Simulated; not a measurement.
# AlSiH5 (singlet): inputs that go wrong at distance Al1–H4 along a hydrogen transfer = 1.714 Å

2 inputs are run for AlSiH5 (singlet) as typed; the log has to tell whether the result can be used and what must change.

Method: the settings change from run to run; program: unnamed code, Gaussian basis.

7 further runs of the same task are left out: 1 for a known fault of the program, 6 that didn't finish.

**1. The geometry**

The geometry derives from fragments relaxed apart (PBE0/def2-TZVP) and kept rigid, so it is no stationary point. A hydrogen atom is moved between rigid fragments.

7 atoms, charge 0, spin multiplicity 1.

Atoms are counted from 1 here; the program's logs count them from 0.

Bond lengths: Al1–H2 1.586 Å, Al1–H3 1.586 Å, Al1–H4 1.714 Å, Si5–H6 1.526 Å, Si5–H7 1.526 Å. Angles: H2–Al1–H3 120.0°, H2–Al1–H4 120.0°, H3–Al1–H4 120.0°, H6–Si5–H7 91.2°.

Geometry (Å):

```
Al   -1.9868    0.0293    0.0000
H    -2.7797    1.4027    0.0000
H    -2.7797   -1.3441    0.0000
H    -0.2728    0.0293    0.0000
Si    1.9352    0.0293    0.0000
H     2.5474   -0.8450    1.0900
H     2.5474   -0.8450   -1.0900
```

**2. Try 1**

The input, in.yaml:

```yaml
crystal:
  periodic: [false, false, false]
  atoms:
    - {symbol: Al, position_ang: [-1.986813, 0.029322, 0.000000]}
    - {symbol: H, position_ang: [-2.779737, 1.402706, 0.000000]}
    - {symbol: H, position_ang: [-2.779737, -1.344062, 0.000000]}
    - {symbol: H, position_ang: [-0.272813, 0.029322, 0.000000]}
    - {symbol: Si, position_ang: [1.935187, 0.029322, 0.000000]}
    - {symbol: H, position_ang: [2.547367, -0.844962, 1.090012]}
    - {symbol: H, position_ang: [2.547367, -0.844962, -1.090012]}
basis:
  gaussian: {orbitals: 6-31G, fitting: {mean_field: def2-universal-jkfit}}
magnetization: {spin_polarized: false}
correlation: {method: ccsd_t, frozen_orbitals: {Al: 9}}
accuracy: high
```

The run is started by

```sh
> dft run in.yaml --threads 1 --pin off --events-out ev --progress --plain --max-ram 2393MiB
```

What it wrote:

```text
Functional definition: HF
  name "HF"
  cite "Fock, Z. Phys. 61, 126 (1930) doi:10.1007/BF01340294"
  parent pbe
  exchange = exact_x
  correlation = 0
Error: "frozen_orbitals" has no count for H
```

Run time: 0.03 s. Hardware: 1 thread of AMD EPYC 9B14, shared host.

**Diagnosis.** The run was refused. The frozen-orbital counts are incomplete or too large. Cure: leave frozen_orbitals out, or give each element a count that its core has.

**3. Try 2**

The input, in.yaml:

```yaml
crystal:
  periodic: [false, false, false]
  atoms:
    - {symbol: Al, position_ang: [-3.754481, 0.055410, 0.000000]}
    - {symbol: H, position_ang: [-5.252869, 2.650694, 0.000000]}
    - {symbol: H, position_ang: [-5.252869, -2.539874, 0.000000]}
    - {symbol: H, position_ang: [-0.515535, 0.055410, 0.000000]}
    - {symbol: Si, position_ang: [3.656923, 0.055410, 0.000000]}
    - {symbol: H, position_ang: [4.813759, -1.596725, 2.059796]}
    - {symbol: H, position_ang: [4.813759, -1.596725, -2.059796]}
basis:
  gaussian: {orbitals: cc-pVDZ}
magnetization: {spin_polarized: true, initial_magnetization: 0}
correlation: {method: ccsd, electrons: outside_noble_gas, diis_vectors: 1}
accuracy: high
```

The command is unchanged.

What it wrote:

```text
Functional definition: HF
  name "HF"
  cite "Fock, Z. Phys. 61, 126 (1930) doi:10.1007/BF01340294"
  parent pbe
  exchange = exact_x
  correlation = 0
1149 factors; integrals over basis functions are off by at most 3.3e-8 eV
mean field evaluation 1: about -14499.0231 eV, gradient 1.3e1 eV
mean field evaluation 2: about -14499.0429 eV, gradient 1.3e1 eV
mean field evaluation 4: about -14502.6223 eV, gradient 1.6e0 eV
mean field evaluation 8: about -14502.7202 eV, gradient 1.1e-1 eV
mean field evaluation 16: about -14502.7208 eV, gradient 1.0e-8 eV
mean field evaluation 32: about -14510.2032 eV, gradient 1.1e-2 eV
mean field evaluation 64: about -14509.9396 eV, gradient 1.3e-6 eV
mean field evaluation 96: about -14509.4283 eV, gradient 5.3e-1 eV
mean field evaluation 128: about -14502.7208 eV, gradient 1.4e-4 eV
mean field evaluation 160: about -14510.2032 eV, gradient 6.5e-7 eV
mean field evaluation 192: about -14510.0849 eV, gradient 2.7e-2 eV
mean field evaluation 224: about -14510.0660 eV, gradient 1.5e-8 eV
mean field evaluation 256: about -14510.1382 eV, gradient 7.4e-1 eV
mean field evaluation 288: about -14510.0277 eV, gradient 2.9e0 eV
mean field evaluation 320: about -14510.1982 eV, gradient 3.8e-1 eV
mean field evaluation 352: about -14509.7809 eV, gradient 5.8e-3 eV
mean field evaluation 384: about -14510.1985 eV, gradient 1.2e-1 eV
mean field evaluation 416: about -14504.4662 eV, gradient 3.9e0 eV
mean field evaluation 448: about -14508.2566 eV, gradient 7.5e0 eV
mean field evaluation 480: about -14506.9997 eV, gradient 6.1e0 eV
mean field evaluation 512: about -14509.6779 eV, gradient 5.8e-3 eV
mean field evaluation 544: about -14510.0655 eV, gradient 1.5e-1 eV
mean field evaluation 576: about -14509.9396 eV, gradient 2.0e-3 eV
mean field evaluation 608: about -14509.9396 eV, gradient 5.8e-4 eV
mean field evaluation 640: about -14510.1292 eV, gradient 5.3e-1 eV
mean field evaluation 672: about -14509.7809 eV, gradient 2.0e-2 eV
mean field evaluation 704: about -14509.5885 eV, gradient 4.8e-2 eV
mean field evaluation 736: about -14509.6573 eV, gradient 1.5e-2 eV
mean field evaluation 768: about -14509.5896 eV, gradient 8.3e-2 eV
mean field evaluation 800: about -14509.6420 eV, gradient 3.7e-2 eV
mean field evaluation 832: about -14509.4419 eV, gradient 2.1e-2 eV
mean field evaluation 864: about -14509.5490 eV, gradient 1.1e-2 eV
mean field evaluation 896: about -14509.1198 eV, gradient 9.2e-2 eV
mean field evaluation 928: about -14509.0294 eV, gradient 5.6e-3 eV
mean field evaluation 960: about -14509.0293 eV, gradient 1.3e-3 eV
mean field evaluation 992: about -14508.9229 eV, gradient 4.6e-2 eV
mean field evaluation 1024: about -14508.9681 eV, gradient 2.1e-2 eV
mean field evaluation 1056: about -14508.9684 eV, gradient 2.7e-4 eV
mean field evaluation 1088: about -14509.0319 eV, gradient 1.1e0 eV
mean field evaluation 1120: about -14508.9440 eV, gradient 9.5e-2 eV
mean field evaluation 1152: about -14508.9301 eV, gradient 6.9e-4 eV
mean field evaluation 1184: about -14508.8413 eV, gradient 5.9e-1 eV
mean field evaluation 1216: about -14508.9677 eV, gradient 1.9e-1 eV
mean field evaluation 1248: about -14506.8848 eV, gradient 5.3e0 eV
mean field evaluation 1280: about -14508.5329 eV, gradient 7.4e-3 eV
mean field evaluation 1312: about -14508.5327 eV, gradient 2.6e-1 eV
mean field evaluation 1344: about -14508.5895 eV, gradient 1.9e-1 eV
mean field evaluation 1376: about -14508.5918 eV, gradient 8.3e-2 eV
mean field evaluation 1408: about -14508.5355 eV, gradient 6.6e-2 eV
mean field evaluation 1440: about -14508.5324 eV, gradient 1.3e-2 eV
mean field evaluation 1472: about -14508.5318 eV, gradient 3.5e-1 eV
mean field evaluation 1504: about -14508.5911 eV, gradient 2.6e-3 eV
mean field evaluation 1536: about -14508.0040 eV, gradient 2.8e0 eV
mean field evaluation 1568: about -14508.1899 eV, gradient 4.5e-2 eV
mean field evaluation 1600: about -14508.1901 eV, gradient 8.6e-2 eV
mean field evaluation 1632: about -14501.4898 eV, gradient 1.4e1 eV
mean field evaluation 1664: about -14509.1582 eV, gradient 4.6e0 eV
mean field evaluation 1696: about -14507.4088 eV, gradient 7.0e0 eV
mean field evaluation 1728: about -14509.7753 eV, gradient 2.4e-4 eV
mean field evaluation 1760: about -14508.9684 eV, gradient 2.7e-4 eV
mean field -14510.20318938 eV, -533.2401318406 hartree, gradient 2.4e-8 eV, S^2 3.502594; 48 other end points of the search recorded, 0 dependent functions left out
determinant -14510.20318938 eV, -533.2401318406 hartree, with singles and doubles -14513.89331429 eV, -533.3757414300 hartree
determinant -14510.19949459 eV, -533.2399960595 hartree, with singles and doubles -14513.89291957 eV, -533.3757269243 hartree
determinant -14510.14990311 eV, -533.2381736064 hartree, with singles and doubles -14513.78309401 eV, -533.3716909094 hartree
determinant -14510.14713103 eV, -533.2380717343 hartree, with singles and doubles -14513.78163922 eV, -533.3716374469 hartree
determinant -14510.08165899 eV, -533.2356656811 hartree, with singles and doubles -14513.65175442 eV, -533.3668642686 hartree
determinant -14510.06596872 eV, -533.2350890743 hartree, with singles and doubles -14513.63932137 eV, -533.3664073624 hartree
determinant -14509.93960134 eV, -533.2304451588 hartree, with singles and doubles -14513.64068093 eV, -533.3664573250 hartree
determinant -14509.89070097 eV, -533.2286481034 hartree, with singles and doubles -14513.53168116 eV, -533.3624516577 hartree
determinant -14509.78095718 eV, -533.2246150934 hartree, with singles and doubles -14513.09195663 eV, -533.3462920792 hartree
determinant -14509.77530243 eV, -533.2244072855 hartree, with singles and doubles -14513.37787481 eV, -533.3567993783 hartree
determinant -14509.67788427 eV, -533.2208272341 hartree, with singles and doubles -14513.25310289 eV, -533.3522140950 hartree
determinant -14509.65719972 eV, -533.2200670908 hartree, with singles and doubles -14512.85740848 eV, -533.3376725935 hartree
determinant -14509.64215226 eV, -533.2195141069 hartree, with singles and doubles -14512.84358418 eV, -533.3371645599 hartree
determinant -14509.58782455 eV, -533.2175176003 hartree, with singles and doubles -14513.19154856 eV, -533.3499520150 hartree
determinant -14509.58529891 eV, -533.2174247849 hartree, with singles and doubles -14513.19213070 eV, -533.3499734082 hartree
determinant -14509.54889214 eV, -533.2160868607 hartree, with singles and doubles -14512.99343593 eV, -533.3426715103 hartree
determinant -14509.52829086 eV, -533.2153297778 hartree, with singles and doubles -14512.98278549 eV, -533.3422801137 hartree
determinant -14509.44669951 eV, -533.2123313507 hartree, with singles and doubles -14513.03688147 eV, -533.3442681043 hartree
determinant -14509.12008046 eV, -533.2003283219 hartree, with singles and doubles -14512.29057592 eV, -533.3168418810 hartree
determinant -14509.10851212 eV, -533.1999031933 hartree, with singles and doubles -14512.50338323 eV, -533.3246624055 hartree
determinant -14509.10363612 eV, -533.1997240039 hartree, with singles and doubles -14512.26763052 eV, -533.3159986533 hartree
determinant -14509.09177732 eV, -533.1992882007 hartree, with singles and doubles -14512.47897869 eV, -533.3237655553 hartree
determinant -14509.02933358 eV, -533.1969934356 hartree, with singles and doubles -14512.52609549 eV, -533.3254970657 hartree
determinant -14508.97511299 eV, -533.1950008658 hartree, with singles and doubles -14512.40729378 eV, -533.3211311835 hartree
determinant -14508.97078368 eV, -533.1948417666 hartree, with singles and doubles -14512.40593440 eV, -533.3210812272 hartree
determinant -14508.96838215 eV, -533.1947535122 hartree, with singles and doubles -14512.04992066 eV, -533.3079979636 hartree
determinant -14508.96775091 eV, -533.1947303146 hartree, with singles and doubles -14512.05725024 eV, -533.3082673206 hartree
determinant -14508.94146942 eV, -533.1937644874 hartree, with singles and doubles -14512.23939235 eV, -533.3149609196 hartree
determinant -14508.93007095 eV, -533.1933456014 hartree, with singles and doubles -14512.23726494 eV, -533.3148827387 hartree
determinant -14508.92214384 eV, -533.1930542856 hartree, with singles and doubles -14512.12081718 eV, -533.3106033625 hartree
determinant -14508.59394981 eV, -533.1809933774 hartree, with singles and doubles -14511.78965813 eV, -533.2984334921 hartree
determinant -14508.59111096 eV, -533.1808890516 hartree, with singles and doubles -14511.73901089 eV, -533.2965722402 hartree
determinant -14508.57444523 eV, -533.1802765974 hartree, with singles and doubles -14511.71632930 eV, -533.2957387073 hartree
determinant -14508.19021295 eV, -533.1661563212 hartree, with singles and doubles -14512.13240892 eV, -533.3110293513 hartree
determinant -14508.18978940 eV, -533.1661407562 hartree, with singles and doubles -14512.11488678 eV, -533.3103854245 hartree
determinant -14510.20318938 eV, -533.2401318406 hartree, with singles and doubles -14514.10805816 eV, -533.3836331217 hartree
determinant -14510.19949459 eV, -533.2399960595 hartree, with singles and doubles -14514.10507704 eV, -533.3835235676 hartree
determinant -14510.14990311 eV, -533.2381736064 hartree, with singles and doubles -14514.02104819 eV, -533.3804355643 hartree
determinant -14510.14713103 eV, -533.2380717343 hartree, with singles and doubles -14514.01976705 eV, -533.3803884830 hartree
determinant -14510.08165899 eV, -533.2356656811 hartree, with singles and doubles -14513.81857449 eV, -533.3729947929 hartree
Error: SIGTERM received: run cancelled behind 1782 evaluations of the mean field
```

Wall time 83 s (1 thread of AMD EPYC 9B14, shared host).

What is wrong: The run was cut at its time limit. The coordinates are scaled by the bohr-ångström factor. The shortest distance is 2.88 Å, against 1.53 Å in the geometry of step 1. Fix: restore the coordinates in ångström.

**4. Summary**

```csv
try,level,ended,cause,time
1,CCSD(T) on RHF/6-31G,refused,the frozen-orbital counts are incomplete or too large,0.03 s
2,CCSD on UHF/cc-pVDZ,cut at its time limit,the coordinates are scaled by the bohr-ångström factor,83 s
```

1 refused, 1 cut at its time limit.
